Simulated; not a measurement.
Relaxed-ion elastic tensor of Ag₂O in space group Pn-3m (No. 224; Ag on 4c, O on 2a) in GPa (Voigt order), plane-wave PAW PBE; density 6.91 g/cm³, 18.57 Å³ per atom.

```
73.1  68.6  68.6   0.0   0.0   0.0
68.6  73.1  68.6   0.0   0.0   0.0
68.6  68.6  73.1   0.0   0.0   0.0
 0.0   0.0   0.0   1.4   0.0   0.0
 0.0   0.0   0.0   0.0   1.4   0.0
 0.0   0.0   0.0   0.0   0.0   1.4
```

Task: Is the crystal mechanically stable?

Result: On the edge, within the error: the smallest eigenvalue of C is 1.4 GPa.

Task: Work out the Voigt, Reuss and Hill averages.

Result: K_V = 70.1, K_R = 70.1, K_H = 70.1; G_V = 1.7, G_R = 1.6, G_H = 1.7 GPa.

Task: Give Young's modulus, Poisson's ratio, Pugh's ratio and the universal anisotropy index.

Result: E = 9KG/(3K + G) = 5.0 GPa; ν = 0.49; K/G = 41.89 (ductile by the Pugh limit of 1.75); A_U = 5G_V/G_R + K_V/K_R − 6 = 0.33.

Task: Estimate the sound speeds and the Debye temperature.

Result: v_l = √((K + 4G/3)/ρ) = 3240 m/s, v_t = √(G/ρ) = 492 m/s, mean 563 m/s; Θ = (h/k)(3n/4πV)^(1/3) v_m = 63.3 K.

Task: Give the Zener ratio and Young's modulus along [100], [110] and [111].

Result: A = 2C44/(C11 − C12) = 0.60; 1/E = S11 − 2(S11 − S12 − S44/2)Γ with Γ = 0, 1/4, 1/3 gives 6.8, 4.5, 4.1 GPa.

Task: Solve the Christoffel equation for the three sound speeds along [100], [110], [111].

Result: Eigenvalues of C_ijkl n_j n_l equal ρv². In km/s, slowest first: [100] 0.44, 0.44, 3.25; [110] 0.44, 0.57, 3.23; [111] 0.53, 0.53, 3.23.

Symmetry was held in the PBE relaxation; of distortions, only those at the zone centre were tested. No spin polarisation was allowed. The measured gap is 1.20 eV (photoconductivity; temperature not stated; as given in Jiangang He, Cesare Franchini, Journal of Physics Condensed Matter (2017), arXiv:1706.08159), which this level misses. As this level gives no gap, shear constants depend on the k-mesh and smearing (Fermi–Dirac, 0.1 eV here).

Potentials: the later of the program's two PAW sets.
